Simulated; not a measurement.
# AlLiH2 (singlet): one geometry, many settings at distance Al1–Li2 = 4.908 Å

What do other methods and options give for AlLiH2 (singlet) at this geometry, and how long do they take?

Program: an electronic-structure code, Gaussian basis. Level of theory: the settings change from run to run. These are calculated values, not measurements.

41 further runs of the same task are left out: 22 for a known fault of the program, 15 that didn't finish, 4 set aside as unsound or not needed.

## Step 1: What is computed

The geometry derives from a PBE0/def2-TZVP stationary point (not a proven minimum). One bond is set to the value named and the two fragments are kept rigid.

4 atoms, charge 0, spin multiplicity 1.

Atoms are counted from 1 here; the program's logs count them from 0.

Bond lengths: Al1–H3 1.618 Å, Al1–H4 1.618 Å. Angles: H3–Al1–H4 107.9°.

## Step 2: CISD/pcseg-2

The input, in.yaml:

```yaml
crystal:
  periodic: [false, false, false]
  atoms:
    - {symbol: Al, position_ang: [0.000000, 0.000000, 0.894488]}
    - {symbol: Li, position_ang: [0.000000, 0.000000, -4.013512]}
    - {symbol: H, position_ang: [0.000000, 1.307862, 1.846897]}
    - {symbol: H, position_ang: [0.000000, -1.307862, 1.846897]}
basis:
  gaussian: {orbitals: pcseg-2}
correlation: {active_space: {ras: {orbitals: [4, 0, 68], electrons: 8, max_holes: 2, max_particles: 2}, fixed_orbitals: true}}
```

Command:

```console
> dft run in.yaml --threads 1 --pin off --events-out ev --progress --plain --max-ram 2393MiB
```

Standard output:

```text
Functional definition: HF
  name "HF"
  cite "Fock, Z. Phys. 61, 126 (1930) doi:10.1007/BF01340294"
  parent pbe
  exchange = exact_x
  correlation = 0
534 factors; integrals over basis functions are off by at most 1.1e-3 eV
mean field evaluation 1: about -6813.1504 eV, gradient 9.7e0 eV
mean field evaluation 2: about -6813.1515 eV, gradient 9.7e0 eV
mean field evaluation 4: about -6814.2297 eV, gradient 1.3e0 eV
mean field evaluation 8: about -6814.2500 eV, gradient 1.3e-4 eV
mean field -6814.24999752 eV, -250.4190685444 hartree, gradient 2.3e-6 eV, S^2 0.000000; 0 other end points of the search recorded, 0 dependent functions left out
reference -6814.24999752 eV, -250.4190685444 hartree; 9, 9 occupied and 68, 68 virtual orbitals, 534 factors
state -6817.54937659 eV, -250.5403184888 hartree
Total energy: -6817.54937659 eV, -250.5403184888 hartree
```

It took 1.8 s on 1 thread of AMD EPYC 9B14, shared host.

From the report: 28,797 determinants.

## Step 3: CISDT/6-31G

in.yaml, as its differences from that of step 2:

```diff
@@ -8,3 +8,4 @@
 basis:
-  gaussian: {orbitals: pcseg-2}
-correlation: {active_space: {ras: {orbitals: [4, 0, 68], electrons: 8, max_holes: 2, max_particles: 2}, fixed_orbitals: true}}
+  gaussian: {orbitals: 6-31G}
+correlation: {active_space: {ras: {orbitals: [3, 0, 17], electrons: 6, max_holes: 3, max_particles: 3}, fixed_orbitals: true}}
+scf: {lower_state_search: light}
```

The command is unchanged.

Standard output:

```text
Functional definition: HF
  name "HF"
  cite "Fock, Z. Phys. 61, 126 (1930) doi:10.1007/BF01340294"
  parent pbe
  exchange = exact_x
  correlation = 0
328 factors; integrals over basis functions are off by at most 1.6e-4 eV
mean field evaluation 1: about -6812.4098 eV, gradient 7.4e0 eV
mean field evaluation 2: about -6812.4128 eV, gradient 7.4e0 eV
mean field evaluation 4: about -6813.2356 eV, gradient 9.5e-1 eV
mean field evaluation 8: about -6813.2490 eV, gradient 1.1e-3 eV
mean field -6813.24901174 eV, -250.3822829954 hartree, gradient 6.0e-6 eV, S^2 0.000000; 0 other end points of the search recorded, 0 dependent functions left out
reference -6813.24901174 eV, -250.3822829954 hartree; 9, 9 occupied and 17, 17 virtual orbitals, 328 factors
state -6815.41866094 eV, -250.4620161329 hartree
Total energy: -6815.41866094 eV, -250.4620161329 hartree
```

Run time: 0.48 s. Hardware: 1 thread of AMD EPYC 9B14, shared host.

From the report: 13,136 determinants.

## Step 4: BCCD/6-31G*

The input, in.yaml:

```yaml
crystal:
  periodic: [false, false, false]
  atoms:
    - {symbol: Al, position_ang: [0.000000, 0.000000, 0.894488]}
    - {symbol: Li, position_ang: [0.000000, 0.000000, -4.013512]}
    - {symbol: H, position_ang: [0.000000, 1.307862, 1.846897]}
    - {symbol: H, position_ang: [0.000000, -1.307862, 1.846897]}
basis:
  gaussian: {orbitals: "6-31G*"}
magnetization: {spin_polarized: true, initial_magnetization: 0}
hamiltonian: {xc: {name: r2SCAN}}
correlation: {method: bccd, electrons: outside_noble_gas}
```

Same command.

Standard output:

```text
Functional definition: r2SCAN
  name "r2SCAN"
  cite "Furness, Kaplan, Ning, Perdew & Sun, J. Phys. Chem. Lett. 11, 8208 (2020) doi:10.1021/acs.jpclett.0c02405"
  cite "Furness, Kaplan, Ning, Perdew & Sun, J. Phys. Chem. Lett. 11, 9248 (2020) doi:10.1021/acs.jpclett.0c03077"
  parent r2scan
  parameter k0 = 0.174
  parameter k1 = 0.065
  parameter a1 = 4.9479
  exchange = r2scan_x(k0 = k0, k1 = k1, a1 = a1)
  correlation = r2scan_c
370 factors; integrals over basis functions are off by at most 5.9e-4 eV
mean field evaluation 1: about -6827.0687 eV, gradient 9.9e0 eV
mean field evaluation 2: about -6827.0663 eV, gradient 9.9e0 eV
mean field evaluation 4: about -6828.3554 eV, gradient 5.5e0 eV
mean field evaluation 8: about -6829.5295 eV, gradient 2.3e0 eV
mean field evaluation 16: about -6829.6676 eV, gradient 3.6e-3 eV
mean field evaluation 32: about -6829.9397 eV, gradient 8.4e-7 eV
mean field evaluation 64: about -6829.9323 eV, gradient 5.0e-1 eV
mean field evaluation 96: about -6829.2520 eV, gradient 1.4e0 eV
mean field evaluation 128: about -6829.9397 eV, gradient 9.7e-6 eV
mean field -6829.93965208 eV, -250.9956527145 hartree, gradient 9.7e-6 eV, S^2 0.725105; 7 other end points of the search recorded, 0 dependent functions left out
6 core orbitals not correlated: weight in the atoms' cores, before any rotation towards them, 1.000 or more for the frozen orbitals, at most 0.000 for the correlated occupied ones
reference -6814.46412291 eV, -250.4269375073 hartree; 3, 3 occupied and 29, 29 virtual orbitals, 370 factors
second order -1.31543531 eV of doubles, -0.16188405 eV of singles
cycle   1  -1.74858929 eV  change   -2.7e-1 eV  update   5.3e-2
cycle   2  -1.87438969 eV  change   -1.3e-1 eV  update   2.6e-2
cycle   3  -1.89264191 eV  change   -1.8e-2 eV  update   1.1e-2
cycle   4  -1.89283652 eV  change   -1.9e-4 eV  update   7.0e-3
cycle   5  -1.89259438 eV  change    2.4e-4 eV  update   4.8e-3
cycle   6  -1.89278622 eV  change   -1.9e-4 eV  update   4.2e-3
cycle   7  -1.89403743 eV  change   -1.3e-3 eV  update   4.0e-3
cycle   8  -1.89671487 eV  change   -2.7e-3 eV  update   3.5e-3
cycle   9  -1.89934603 eV  change   -2.6e-3 eV  update   2.8e-3
cycle  10  -1.90016551 eV  change   -8.2e-4 eV  update   2.1e-3
cycle  11  -1.90148988 eV  change   -1.3e-3 eV  update   1.4e-3
cycle  12  -1.90189377 eV  change   -4.0e-4 eV  update   8.3e-4
cycle  13  -1.90222620 eV  change   -3.3e-4 eV  update   4.9e-4
cycle  14  -1.90223384 eV  change   -7.6e-6 eV  update   2.6e-4
cycle  15  -1.90219090 eV  change    4.3e-5 eV  update   1.2e-4
cycle  16  -1.90219409 eV  change   -3.2e-6 eV  update   5.2e-5
cycle  17  -1.90219101 eV  change    3.1e-6 eV  update   2.6e-5
cycle  18  -1.90218909 eV  change    1.9e-6 eV  update   1.5e-5
cycle  19  -1.90218557 eV  change    3.5e-6 eV  update   7.1e-6
cycle  20  -1.90218381 eV  change    1.8e-6 eV  update   3.5e-6
Total energy: -6816.36630672 eV, -250.4968414730 hartree
```

It took 7.5 s on 1 thread of AMD EPYC 9B14, shared host.

From the report: ⟨S²⟩ of the determinant 0.725 (pure singlet: 0.00); correlation -1.9022 eV; largest double amplitude 0.14. The determinant is far from a pure spin state, so its energy mixes those of several spin states (harmless only where they are near-degenerate, as at dissociation).

## Step 5: CCSDT on UHF/STO-3G

in.yaml, as its differences from that of step 4:

```diff
@@ -8,5 +8,7 @@
 basis:
-  gaussian: {orbitals: "6-31G*"}
+  gaussian: {orbitals: STO-3G}
 magnetization: {spin_polarized: true, initial_magnetization: 0}
-hamiltonian: {xc: {name: r2SCAN}}
-correlation: {method: bccd, electrons: outside_noble_gas}
+correlation: {method: ccsdt, electrons: all}
+accuracy: high
+scf: {lower_state_search: full}
+output: {forces: true}
```

The command is unchanged.

Standard output:

```text
Functional definition: HF
  name "HF"
  cite "Fock, Z. Phys. 61, 126 (1930) doi:10.1007/BF01340294"
  parent pbe
  exchange = exact_x
  correlation = 0
250 factors; integrals over basis functions are off by at most 3.7e-9 eV
mean field evaluation 1: about -6726.9954 eV, gradient 1.0e1 eV
mean field evaluation 2: about -6726.9893 eV, gradient 1.0e1 eV
mean field evaluation 4: about -6729.4049 eV, gradient 2.8e0 eV
mean field evaluation 8: about -6729.6254 eV, gradient 2.0e-4 eV
mean field evaluation 16: about -6729.6254 eV, gradient 5.2e-6 eV
mean field evaluation 32: about -6731.7465 eV, gradient 1.5e-8 eV
mean field evaluation 64: about -6729.6254 eV, gradient 6.5e-9 eV
mean field evaluation 96: about -6720.0042 eV, gradient 1.3e1 eV
mean field evaluation 128: about -6731.7473 eV, gradient 2.1e-1 eV
mean field evaluation 160: about -6729.4086 eV, gradient 1.1e-2 eV
mean field evaluation 192: about -6729.4083 eV, gradient 8.3e-2 eV
mean field evaluation 224: about -6729.4052 eV, gradient 3.2e-1 eV
mean field evaluation 256: about -6727.5849 eV, gradient 6.6e-1 eV
mean field evaluation 288: about -6725.1744 eV, gradient 1.1e0 eV
mean field evaluation 320: about -6725.6070 eV, gradient 1.3e-2 eV
mean field evaluation 352: about -6723.1080 eV, gradient 4.5e0 eV
mean field evaluation 384: about -6729.4137 eV, gradient 2.6e0 eV
mean field evaluation 416: about -6729.4085 eV, gradient 1.4e-2 eV
mean field evaluation 448: about -6725.4638 eV, gradient 5.7e0 eV
mean field -6731.74648815 eV, -247.3871204980 hartree, gradient 9.4e-9 eV, S^2 0.984307; 12 other end points of the search recorded, 0 dependent functions left out
determinant -6731.74648815 eV, -247.3871204980 hartree, with singles and doubles -6733.02663255 eV, -247.4341649369 hartree
determinant -6729.45658431 eV, -247.3029680840 hartree, with singles and doubles -6730.73034371 eV, -247.3497778786 hartree
determinant -6729.40855382 eV, -247.3012029958 hartree, with singles and doubles -6730.68622660 eV, -247.3481566047 hartree
determinant -6729.40090167 eV, -247.3009217847 hartree, with singles and doubles -6730.67794090 eV, -247.3478521108 hartree
determinant -6729.07795809 eV, -247.2890538271 hartree, with singles and doubles -6731.90773003 eV, -247.3930460276 hartree
determinant -6729.62538101 eV, -247.3091712482 hartree, with singles and doubles -6732.96435138 eV, -247.4318761462 hartree
reference -6731.74648815 eV, -247.3871204980 hartree; 9, 9 occupied and 7, 7 virtual orbitals, 250 factors
second order -0.88105382 eV of doubles, -0.00000000 eV of singles
cycle   1  -1.11281797 eV  change   -2.3e-1 eV  update   4.9e-2
cycle   2  -1.29886929 eV  change   -1.9e-1 eV  update   2.4e-2
cycle   3  -1.30059422 eV  change   -1.7e-3 eV  update   8.4e-3
cycle   4  -1.30666535 eV  change   -6.1e-3 eV  update   5.5e-3
cycle   5  -1.30778284 eV  change   -1.1e-3 eV  update   3.5e-3
cycle   6  -1.30733625 eV  change    4.5e-4 eV  update   3.0e-3
cycle   7  -1.30724350 eV  change    9.3e-5 eV  update   2.9e-3
cycle   8  -1.30791714 eV  change   -6.7e-4 eV  update   2.8e-3
cycle   9  -1.30857129 eV  change   -6.5e-4 eV  update   2.8e-3
cycle  10  -1.30864822 eV  change   -7.7e-5 eV  update   2.8e-3
cycle  11  -1.30905115 eV  change   -4.0e-4 eV  update   2.8e-3
cycle  12  -1.31172057 eV  change   -2.7e-3 eV  update   2.7e-3
cycle  13  -1.31436805 eV  change   -2.6e-3 eV  update   2.7e-3
cycle  14  -1.32096460 eV  change   -6.6e-3 eV  update   2.8e-3
cycle  15  -1.35157815 eV  change   -3.1e-2 eV  update   2.5e-3
cycle  16  -1.35042057 eV  change    1.2e-3 eV  update   5.5e-3
cycle  17  -1.35054931 eV  change   -1.3e-4 eV  update   1.1e-3
cycle  18  -1.35382911 eV  change   -3.3e-3 eV  update   2.8e-3
cycle  19  -1.35284084 eV  change    9.9e-4 eV  update   9.7e-4
cycle  20  -1.35336254 eV  change   -5.2e-4 eV  update   3.3e-4
cycle  21  -1.35347131 eV  change   -1.1e-4 eV  update   3.3e-4
cycle  22  -1.35315728 eV  change    3.1e-4 eV  update   2.9e-4
cycle  23  -1.35323907 eV  change   -8.2e-5 eV  update   3.3e-5
cycle  24  -1.35327446 eV  change   -3.5e-5 eV  update   3.5e-5
cycle  25  -1.35328527 eV  change   -1.1e-5 eV  update   1.5e-5
cycle  26  -1.35329262 eV  change   -7.4e-6 eV  update   2.8e-5
cycle  27  -1.35328966 eV  change    3.0e-6 eV  update   1.3e-5
cycle  28  -1.35328732 eV  change    2.3e-6 eV  update   6.3e-6
cycle  29  -1.35328691 eV  change    4.1e-7 eV  update   6.8e-6
cycle  30  -1.35328731 eV  change   -4.0e-7 eV  update   4.0e-6
cycle  31  -1.35328803 eV  change   -7.2e-7 eV  update   4.5e-6
cycle  32  -1.35328857 eV  change   -5.4e-7 eV  update   1.3e-6
cycle  33  -1.35328907 eV  change   -5.0e-7 eV  update   5.0e-7
cycle  34  -1.35328930 eV  change   -2.3e-7 eV  update   2.7e-7
cycle  35  -1.35328939 eV  change   -9.2e-8 eV  update   1.6e-7
cycle  36  -1.35328944 eV  change   -5.2e-8 eV  update   1.2e-7
cycle  37  -1.35328945 eV  change   -4.5e-9 eV  update   6.8e-8
cycle  38  -1.35328946 eV  change   -9.1e-9 eV  update   6.0e-8
cycle  39  -1.35328947 eV  change   -1.5e-8 eV  update   3.5e-8
cycle  40  -1.35328949 eV  change   -2.3e-8 eV  update   6.9e-8
cycle  41  -1.35328952 eV  change   -2.5e-8 eV  update   1.0e-7
cycle  42  -1.35328954 eV  change   -1.8e-8 eV  update   4.7e-8
cycle  43  -1.35328955 eV  change   -8.5e-9 eV  update   1.6e-8
cycle  44  -1.35328955 eV  change   -2.0e-9 eV  update   6.2e-9
cycle  45  -1.35328955 eV  change   9.3e-11 eV  update   3.8e-9
cycle  46  -1.35328955 eV  change   9.7e-10 eV  update   3.1e-9
cycle  47  -1.35328954 eV  change    1.5e-9 eV  update   3.2e-9
cycle  48  -1.35328954 eV  change    1.8e-9 eV  update   3.1e-9
cycle  49  -1.35328954 eV  change    1.8e-9 eV  update   2.2e-9
cycle  50  -1.35328954 eV  change   9.4e-10 eV  update   5.3e-9
cycle  51  -1.35328954 eV  change   6.5e-10 eV  update   5.9e-9
cycle  52  -1.35328954 eV  change   3.0e-10 eV  update   1.9e-9
cycle  53  -1.35328954 eV  change   4.2e-10 eV  update  5.4e-10
cycle  54  -1.35328954 eV  change   3.2e-10 eV  update  7.1e-10
cycle  55  -1.35328954 eV  change   2.6e-10 eV  update  5.9e-10
cycle  56  -1.35328954 eV  change   2.9e-10 eV  update  2.0e-10
WARN: these amplitudes may be one of several solutions (largest doubles amplitude 0.77, level shift 0.00 eV)
the calculation of the forces begins
Total energy: -6733.09977769 eV, -247.4368529712 hartree
Atom 0 at     0.000000     0.000000     0.894488 Å, force     0.000000    -0.000000     1.946416 eV/Å
Atom 1 at     0.000000     0.000000    -4.013512 Å, force     0.000000     0.000000     0.373788 eV/Å
Atom 2 at     0.000000     1.307862     1.846897 Å, force     0.000000    -1.155744    -1.160102 eV/Å
Atom 3 at     0.000000    -1.307862     1.846897 Å, force    -0.000000     1.155744    -1.160102 eV/Å
Dipole moment:     0.000000     0.000000    -0.330748 e Å
```

It took 14 s on 1 thread of AMD EPYC 9B14, shared host.

From the report: ⟨S²⟩ of the determinant 0.984 (pure singlet: 0.00); correlation -1.3533 eV; T1 0.039; largest double amplitude 0.77. The determinant is far from a pure spin state, so its energy mixes those of several spin states (harmless only where they are near-degenerate, as at dissociation). The report flags that the cluster equations may have other roots.

(Continued in part 2 of 2.)
